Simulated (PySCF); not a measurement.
**SiH3 (silyl radical): U-r2SCAN/cc-pVTZ**

What is the vertical ionisation energy of SiH3 (silyl radical) at U-r2SCAN/cc-pVTZ? The job is set up through a Python script.

The results are computed with PySCF 2.14.0.

**1. Starting point**

SiH3: 4 atoms, total charge 0, spin state doublet. As SMILES, `[SiH3]`. The coordinates come from a PBE0-D4/def2-TZVP relaxation.

Bond lengths: Si1–H2 1.486 Å, Si1–H3 1.486 Å, Si1–H4 1.486 Å. Angles: H2–Si1–H3 111.2°, H2–Si1–H4 111.2°, H3–Si1–H4 111.2°.

**2. A single-point energy at U-r2SCAN/cc-pVTZ**

calc.py reads:

```python
from pyscf import gto, dft

mol = gto.M(
    atom='Si 0.293780 -0.026900 -0.164030; H 0.559150 0.665300 1.123900; H -0.224040 -1.401650 0.060130; H -0.628890 0.763250 -1.019990',
    verbose=3,
    spin=1,
    basis='cc-pvtz',
    charge=0,
    max_memory=1860,
)

ks = dft.UKS(mol, xc='r2scan')
ks.grids.level = 5
ks.conv_tol = 1e-10
ks.kernel()
if not ks.converged:
    ks = ks.newton().run(ks.mo_coeff, ks.mo_occ)

e_final = ks.e_tot
print(f'total energy: {e_final:.8f} hartree')
```

Started as:

```sh
OMP_NUM_THREADS=1 python calc.py
```

The log of the run:

```text
WARN: HOMO -0.180941113349388 >= LUMO -0.180941113349391

converged SCF energy = -291.210375655722  <S^2> = 0.75525949  2S+1 = 2.0052526
total energy: -291.21037566 hartree
```

It took 22 s on 1 thread of Arm Neoverse V1, shared host; peak memory 0.4 GiB.

**3. The singlet cation at the same level**

run.py reads:

```python
from pyscf import gto, dft

mol = gto.M(
    atom='''
Si     0.293780    -0.026900    -0.164030
H      0.559150     0.665300     1.123900
H     -0.224040    -1.401650     0.060130
H     -0.628890     0.763250    -1.019990
''',
    basis='cc-pvtz',
    max_memory=1860,
    spin=0,
    verbose=4,
    charge=1,
)

calc0 = dft.RKS(mol, xc='r2scan')
calc0.grids.level = 5
calc0.conv_tol = 1e-10
calc0.kernel()
if not calc0.converged:
    calc0 = calc0.newton().run(calc0.mo_coeff, calc0.mo_occ)

e_final = calc0.e_tot
print('Final energy', e_final)
```

Started as:

```sh
OMP_NUM_THREADS=1 python run.py
```

The log of the run:

```text
PySCF version 2.14.0

[INPUT] num. atoms = 4
[INPUT] num. electrons = 16
[INPUT] charge = 1
[INPUT] spin (= nelec alpha-beta = 2S) = 0
[INPUT] symmetry False subgroup None
[INPUT] Mole.unit = angstrom
[INPUT] Symbol           X                Y                Z      unit          X                Y                Z       unit  Magmom
[INPUT]  1 Si     0.293780000000  -0.026900000000  -0.164030000000 AA    0.555163740875  -0.050833632751  -0.309971776212 Bohr   0.0
[INPUT]  2 H      0.559150000000   0.665300000000   1.123900000000 AA    1.056640362551   1.257234790673   2.123863191399 Bohr   0.0
[INPUT]  3 H     -0.224040000000  -1.401650000000   0.060130000000 AA   -0.423374240948  -2.648734622497   0.113629231870 Bohr   0.0
[INPUT]  4 H     -0.628890000000   0.763250000000  -1.019990000000 AA   -1.188429862478   1.442333464574  -1.927501749795 Bohr   0.0

nuclear repulsion = 15.6032960131085
number of shells = 27
number of NR pGTOs = 107
number of NR cGTOs = 76
basis = cc-pvtz
ecp = {}

******** <class 'pyscf.dft.rks.RKS'> ********
method = RKS
initial guess = minao
damping factor = 0
level_shift factor = 0
DIIS = <class 'pyscf.scf.diis.CDIIS'>
diis_start_cycle = 1
diis_space = 8
diis_damp = 0
SCF conv_tol = 1e-10
SCF conv_tol_grad = None
SCF max_cycles = 50
direct_scf = True
direct_scf_tol = 1e-13
XC library pyscf.dft.libxc version 7.0.0
    S. Lehtola, C. Steigemann, M. J.T. Oliveira, and M. A.L. Marques.,  SoftwareX 7, 1–5 (2018)
XC functionals = r2scan
    J. W. Furness, A. D. Kaplan, J. Ning, J. P. Perdew, and J. Sun.,  J. Phys. Chem. Lett. 11, 8208-8215 (2020)
    J. W. Furness, A. D. Kaplan, J. Ning, J. P. Perdew, and J. Sun.,  J. Phys. Chem. Lett. 11, 9248-9248 (2020)
    J. W. Furness, A. D. Kaplan, J. Ning, J. P. Perdew, and J. Sun.,  J. Phys. Chem. Lett. 11, 8208-8215 (2020)
    J. W. Furness, A. D. Kaplan, J. Ning, J. P. Perdew, and J. Sun.,  J. Phys. Chem. Lett. 11, 9248-9248 (2020)
radial grids:
    Treutler-Ahlrichs [JCP 102, 346 (1995); DOI:10.1063/1.469408] (M4) radial grids

becke partition: Becke, JCP 88, 2547 (1988); DOI:10.1063/1.454033
pruning grids: <function nwchem_prune>
grids dens level: 5
symmetrized grids: False
atomic radii adjust function: <function treutler_atomic_radii_adjust>
small_rho_cutoff = 0
Set gradient conv threshold to 1e-05
Initial guess from minao.
tot grids = 114176
init E= -291.008436512335
  HOMO = -0.366671945166754  LUMO = -0.180941113349391  gap/eV = 5.05399
cycle= 1 E= -290.850363131632  delta_E= 0.158  |g|= 0.261  |ddm|= 1.16
  HOMO = -0.624613786087783  LUMO = -0.481956582592374  gap/eV = 3.88190
cycle= 2 E= -290.860381109578  delta_E= -0.01  |g|= 0.228  |ddm|= 0.437
  HOMO = -0.607449602530276  LUMO = -0.443248973741805  gap/eV = 4.46813
cycle= 3 E= -290.877254130168  delta_E= -0.0169  |g|= 0.0156  |ddm|= 0.183
  HOMO = -0.600409029426735  LUMO = -0.438865362337868  gap/eV = 4.39583
cycle= 4 E= -290.87734015692  delta_E= -8.6e-05  |g|= 0.00579  |ddm|= 0.0161
  HOMO = -0.600963564052843  LUMO = -0.439005945966739  gap/eV = 4.40709
cycle= 5 E= -290.877352589507  delta_E= -1.24e-05  |g|= 0.000844  |ddm|= 0.00488
  HOMO = -0.601052323946868  LUMO = -0.439184341666832  gap/eV = 4.40465
cycle= 6 E= -290.877352866522  delta_E= -2.77e-07  |g|= 0.000121  |ddm|= 0.000997
  HOMO = -0.601052143058645  LUMO = -0.439167194244099  gap/eV = 4.40511
cycle= 7 E= -290.877352873039  delta_E= -6.52e-09  |g|= 1.02e-05  |ddm|= 0.000128
  HOMO = -0.601048320606239  LUMO = -0.439165452688339  gap/eV = 4.40506
cycle= 8 E= -290.877352873073  delta_E= -3.41e-11  |g|= 8.22e-07  |ddm|= 1.65e-05
  HOMO = -0.601048440275982  LUMO = -0.439165680690892  gap/eV = 4.40505
Extra cycle  E= -290.877352873076  delta_E= -2.44e-12  |g|= 5.65e-07  |ddm|= 1.57e-06
converged SCF energy = -290.877352873076
Final energy -290.8773528730759
```

Wall time 10 s (1 thread of Arm Neoverse V1, shared host); peak memory 0.41 GiB.

**4. Outcome**

Level: U-r2SCAN/cc-pVTZ.

| quantity | value |
| --- | --- |
| doublet SiH3: total energy | -291.21038 Eh |
| doublet SiH3: dipole moment | 0.05 D |
| doublet SiH3: HOMO energy (highest over α and β) | -5.68 eV |
| doublet SiH3: LUMO energy (lowest over α and β) | -2.95 eV |
| doublet SiH3: ⟨S²⟩ | 0.755 |
| singlet cation: total energy | -290.87735 Eh |
| singlet cation: HOMO energy | -16.36 eV |
| singlet cation: LUMO energy | -11.95 eV |
| singlet cation: HOMO–LUMO gap | 4.41 eV |
| vertical ionisation energy (to the singlet cation) | 9.062 eV |

**Reading.** Removing an electron at fixed nuclei costs 9.06 eV (209 kcal/mol). 
